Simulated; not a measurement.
Question: C (graphite, P6_3/mmc) is relaxed with r²SCAN in a plane-wave PAW code. What lattice parameters of the conventional cell result?

Answer: a = 2.456 Å, c = 7.079 Å.

Question: Is it a metal or does it have a gap at this level?

Answer: No gap at this level.

Measured, for comparison: c (Å) 6.670 [0 K or low temperature; as given in Kristian Berland, Øyvind Borck, Per Hyldgaard, Computer Physics Communications (2010), arXiv:1007.3305] against 7.079. The calculation is for a static lattice.

The r²SCAN relaxation kept the symmetry of its start. A crystal of weakly bound layers computed without a dispersion correction: the cell and the soft elastic constants depend strongly on that.

Potentials: the later of the program's two PAW sets.
